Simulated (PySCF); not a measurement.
For zinc-blende AlAs, Hartree–Fock in PySCF (GTH pseudopotentials, Gaussian basis) gives:

```
Quantity                               Value
------------------------------  ------------
equilibrium lattice constant a       5.718 Å
bulk modulus B0                     81.0 GPa
cohesive energy                 2.34 eV/atom
```

**Question.** What does MP2 (GTH pseudopotentials, Gaussian basis; PySCF) give for the same quantities?

**Answer.** 
- lattice constant a: 5.620 Å (decreases by 1.7 %)
- bulk modulus: 82.1 GPa (unchanged within the numerical uncertainty of at least 3 % on each value)
- cohesive energy: 4.19 eV/atom (grows by 1.85 eV/atom)

For comparison: lattice constant a 5.649 Å (measured, static lattice: zero-point anharmonic expansion removed; as tabulated in Mejia-Rodriguez and Trickey (2018), arXiv:1807.09216); bulk modulus 75 GPa (measured, 0 K value with the zero-point phonon effect removed; as tabulated in Mejia-Rodriguez and Trickey (2018), arXiv:1807.09216); cohesive energy 3.82 eV/atom (measured, static lattice: zero-point vibration energy added, our sources range from 3.82 to 4.00; as tabulated in Mejia-Rodriguez and Trickey (2018), arXiv:1807.09216).

Changes are worked out from the printed values.

Unless a cell is named, each level is at its own relaxed cell (Hartree–Fock 23.37, MP2 22.19 Å³/atom).
